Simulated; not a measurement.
SnTe (rock salt, Fm-3m) is relaxed with DFT-PBE with PAW potentials. What lattice parameters of the conventional cell result?

a = 6.409 Å.

Is it a metal or does it have a gap at this level?

A gap of 0.05 eV, direct.

Measured, for comparison: gap (eV) 0.30 [bulk gap, ARPES or transport; 0 K or low temperature; 4 K; as given in Yoichi Ando, Journal of the Physical Society of Japan (2013), arXiv:1304.5693] against 0.05 (no spin–orbit coupling); a (Å) 6.316 [room temperature; as given in Ayanesh Maiti, Ankita Singh, Kartik K. Iyer et al., Applied Physics Letters (2022), arXiv:2109.01420] against 6.409. The calculation is for a static lattice.

Symmetry was held in the PBE relaxation. Scalar-relativistic: spin–orbit coupling is off unless named, which matters more the heavier the elements.

Potentials: the later of the program's two PAW sets.
